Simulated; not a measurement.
# AlH₂− (singlet): one geometry, many settings at scale of all distances = 1.000

What do other methods and options give for AlH₂− (singlet) at this geometry, and how long do they take?

Computed with an electronic-structure code, Gaussian basis. Level: the settings change from run to run.

17 further runs of the same task are left out: 1 for a mislabelled method, 12 that didn't finish, 4 set aside as unsound or not needed.

## (1) The geometry

The geometry derives from a PBE0/def2-TZVPD stationary point (not a proven minimum). All distances are scaled together.

3 atoms, charge -1, spin multiplicity 1.

Atoms are counted from 1 here; the program's logs count them from 0.

Bond lengths: Al1–H2 1.697 Å, Al1–H3 1.697 Å. Angles: H2–Al1–H3 93.2°.

## (2) MP2 on UHF/6-31++G**

The input, in.yaml:

```yaml
crystal:
  periodic: [false, false, false]
  atoms:
    - {symbol: Al, position_ang: [0.000000, -0.081048, 0.000000]}
    - {symbol: H, position_ang: [0.000000, 1.084792, -1.232881]}
    - {symbol: H, position_ang: [0.000000, 1.084792, 1.232880]}
basis:
  gaussian: {orbitals: "6-31++G**"}
total_charge: -1
magnetization: {spin_polarized: true, initial_magnetization: 0}
correlation: {method: mp2, electrons: all}
```

Launch:

```
dft run in.yaml --threads 1 --pin off --events-out ev --progress --plain --max-ram 2393MiB
```

The program printed:

```text
Functional definition: HF
  name "HF"
  cite "Fock, Z. Phys. 61, 126 (1930) doi:10.1007/BF01340294"
  parent pbe
  exchange = exact_x
  correlation = 0
295 factors; integrals over basis functions are off by at most 7.1e-4 eV
mean field evaluation 1: about -6612.2224 eV, gradient 5.4e0 eV
mean field evaluation 2: about -6612.2246 eV, gradient 5.4e0 eV
mean field evaluation 4: about -6612.7222 eV, gradient 4.9e-1 eV
mean field evaluation 8: about -6612.7320 eV, gradient 1.5e-3 eV
mean field evaluation 16: about -6612.7847 eV, gradient 5.6e-3 eV
mean field evaluation 32: about -6612.7731 eV, gradient 3.1e-1 eV
mean field -6612.78473229 eV, -243.0153566051 hartree, gradient 1.9e-6 eV, S^2 0.352038; 4 other end points of the search recorded, 0 dependent functions left out
reference -6612.78473229 eV, -243.0153566051 hartree; 8, 8 occupied and 27, 27 virtual orbitals, 295 factors
second order -2.04838538 eV of doubles, -0.00000000 eV of singles
Total energy: -6614.83311767 eV, -243.0906333796 hartree
```

Run time: 0.21 s. Hardware: 1 thread of Arm Neoverse V1, shared host.

From the report: ⟨S²⟩ of the determinant 0.352 (pure singlet: 0.00).

## (3) CCSD(T)/x2c-TZVPPall

The input, in.yaml:

```yaml
crystal:
  periodic: [false, false, false]
  atoms:
    - {symbol: Al, position_ang: [0.000000, -0.081048, 0.000000]}
    - {symbol: H, position_ang: [0.000000, 1.084792, -1.232881]}
    - {symbol: H, position_ang: [0.000000, 1.084792, 1.232880]}
basis:
  gaussian: {orbitals: x2c-TZVPPall}
total_charge: -1
magnetization: {spin_polarized: false}
hamiltonian: {xc: {name: PBE0}}
correlation: {method: ccsd_t, electrons: valence, diis_vectors: 2}
scf: {lower_state_search: light}
```

The command is unchanged.

The program printed (excerpt; [...] marks lines left out):

```text
Functional definition: PBE0
  name "PBE0"
  cite "Adamo & Barone, J. Chem. Phys. 110, 6158 (1999) doi:10.1063/1.478522"
  cite "Perdew, Burke & Ernzerhof, Phys. Rev. Lett. 77, 3865 (1996) doi:10.1103/PhysRevLett.77.3865"
  parent pbe
[...]
394 factors; integrals over basis functions are off by at most 6.6e-4 eV
[...]
mean field -6637.25665240 eV, -243.9146830814 hartree, gradient 6.4e-6 eV, S^2 0.000000; 0 other end points of the search recorded, 0 dependent functions left out; unrestricted orbitals would lower it
[...]
5 core orbitals not correlated: weight in the atoms' cores, before any rotation towards them, 1.000 or more for the frozen orbitals, at most 0.000 for the correlated occupied ones
reference -6624.77248686 eV, -243.4558984602 hartree; 3, 3 occupied and 62, 62 virtual orbitals, 394 factors
second order -2.70232277 eV of doubles, -0.08461191 eV of singles
cycle   1  -3.22171125 eV  change   -4.4e-1 eV  update   6.6e-2
[...]
cycle  13  -3.44184456 eV  change    2.1e-6 eV  update   4.6e-6
perturbative correction -0.09237492 eV, -0.0033947155 hartree
Total energy: -6628.30670634 eV, -243.5857786302 hartree
Relativity: scalar
```

Run time: 1.2 s. Hardware: 1 thread of Arm Neoverse V1, shared host.

From the report: correlation -3.5342 eV; T1 0.015; largest double amplitude 0.12. The orbitals are Kohn-Sham ones, so correlation energy and T1 don't compare with those on Hartree-Fock orbitals.

## (4) NEVPT2(2,4)/6-31++G**

The input, in.yaml:

```yaml
crystal:
  periodic: [false, false, false]
  atoms:
    - {symbol: Al, position_ang: [0.000000, -0.081048, 0.000000]}
    - {symbol: H, position_ang: [0.000000, 1.084792, -1.232881]}
    - {symbol: H, position_ang: [0.000000, 1.084792, 1.232880]}
basis:
  gaussian: {orbitals: "6-31++G**"}
total_charge: -1
correlation: {method: sc_nevpt2, electrons: outside_noble_gas, active_space: {window: {electrons: 2, orbitals: 4}, states: [{multiplicity: 1, weights: [0.5, 0.5, 1]}]}}
accuracy: high
output: {forces: true}
```

Launched as before.

The program printed (excerpt; [...] marks lines left out):

```text
Functional definition: HF
  name "HF"
  cite "Fock, Z. Phys. 61, 126 (1930) doi:10.1007/BF01340294"
  parent pbe
[...]
613 factors; integrals over basis functions are off by at most 3.3e-9 eV
[...]
mean field -6612.73202170 eV, -243.0134195266 hartree, gradient 7.8e-8 eV, S^2 0.000000; 0 other end points of the search recorded, 0 dependent functions left out; unrestricted orbitals would lower it
reference -6612.73202170 eV, -243.0134195266 hartree; 8, 8 occupied and 27, 27 virtual orbitals, 613 factors
state -6612.88662389 eV, -243.0191010525 hartree
state -6611.21857113 eV, -242.9578012442 hartree
state -6610.24266273 eV, -242.9219372720 hartree
state -6612.88662389 eV, -243.0191010525 hartree; corrected -6614.69123084 eV, -243.0854191348 hartree
state -6611.21857113 eV, -242.9578012442 hartree; corrected -6612.93633937 eV, -243.0209280626 hartree
state -6610.24266273 eV, -242.9219372720 hartree; corrected -6611.81046591 eV, -242.9795529762 hartree
[...]
WARN: the results are in doubt because the forces break the atoms' symmetry
WARN: the results are in doubt because close orbitals or states may skew the forces
Total energy: -6612.81212551 eV, -243.0163632874 hartree
Atom 0 at     0.000000    -0.081048     0.000000 Å, force     0.000000     1.589839    -0.668475 eV/Å
Atom 1 at     0.000000     1.084792    -1.232881 Å, force    -0.000000    -1.110982     0.004104 eV/Å
Atom 2 at     0.000000     1.084792     1.232880 Å, force    -0.000000    -0.478857     0.664371 eV/Å
Dipole moment:    -0.000000    -1.447538     1.849330 e Å
In doubt: the forces break the atoms' symmetry
In doubt: close orbitals or states may skew the forces
```

It took 1.4 s on 1 thread of Arm Neoverse V1, shared host.

From the report: 10 determinants; active occupations (of the averaged states) 1.23, 0.49, 0.25, 0.03. Mind the lines of doubt at the end of the log.

## (5) CASSCF(4,9)/6-31G

The input, in.yaml:

```yaml
crystal:
  periodic: [false, false, false]
  atoms:
    - {symbol: Al, position_ang: [0.000000, -0.081048, 0.000000]}
    - {symbol: H, position_ang: [0.000000, 1.084792, -1.232881]}
    - {symbol: H, position_ang: [0.000000, 1.084792, 1.232880]}
basis:
  gaussian: {orbitals: 6-31G}
total_charge: -1
correlation: {active_space: {window: {electrons: 4, orbitals: 9}, states: [{multiplicity: 1, weights: [0.5, 1, 0.5]}], root: 1}}
scf: {lower_state_search: full}
```

The command is unchanged.

The program printed:

```text
Functional definition: HF
  name "HF"
  cite "Fock, Z. Phys. 61, 126 (1930) doi:10.1007/BF01340294"
  parent pbe
  exchange = exact_x
  correlation = 0
344 factors; integrals over basis functions are off by at most 9.6e-8 eV
mean field evaluation 1: about -6611.7686 eV, gradient 5.7e0 eV
mean field evaluation 2: about -6611.7697 eV, gradient 5.7e0 eV
mean field evaluation 4: about -6612.0434 eV, gradient 3.3e-1 eV
mean field evaluation 8: about -6612.0446 eV, gradient 3.4e-4 eV
mean field -6612.04463344 eV, -242.9881584741 hartree, gradient 2.3e-6 eV, S^2 0.000000; 0 other end points of the search recorded, 0 dependent functions left out
reference -6612.04463344 eV, -242.9881584741 hartree; 8, 8 occupied and 9, 9 virtual orbitals, 344 factors
state -6612.99849263 eV, -243.0232121530 hartree
state -6611.08210849 eV, -242.9527863348 hartree
state -6608.75901977 eV, -242.8674143988 hartree
Total energy: -6611.08210849 eV, -242.9527863348 hartree
```

Run time: 2.9 s. Hardware: 1 thread of Arm Neoverse V1, shared host.

From the report: 1,296 determinants; active occupations (of the averaged states) 1.94, 1.00, 0.98, 0.04, 0.01, 0.01, 0.01, 0.01, 0.00.

## (6) The runs in one table

 † marks a result that the program doubts.

```
                                           level         correlated  functions  energy (eV)    time
                            MP2 on UHF/6-31++G**                all         35   -6614.8331  0.21 s
         CCSD(T)/x2c-TZVPPall (on PBE0 orbitals)            valence         70   -6628.3067   1.2 s
NEVPT2(2,4)/6-31++G** (mean of several states) †  outside noble gas         35   -6612.8121   1.4 s
CASSCF(4,9)/6-31G (excited root 1 of an average)                            17   -6611.0821   2.9 s
```

## (7) What came out

| quantity | value |
| --- | --- |
| runs | 4 |
| quickest | MP2 on UHF/6-31++G**, 0.21 s |
| slowest | CASSCF(4,9)/6-31G (excited root 1 of an average), 2.9 s |

What this shows: Total energies in different bases, with other cores or another treatment of relativity can't be set against each other. CASSCF(4,9)/6-31G (excited root 1 of an average) took 14 times as long as MP2 on UHF/6-31++G**; the jobs differ in more than the method.
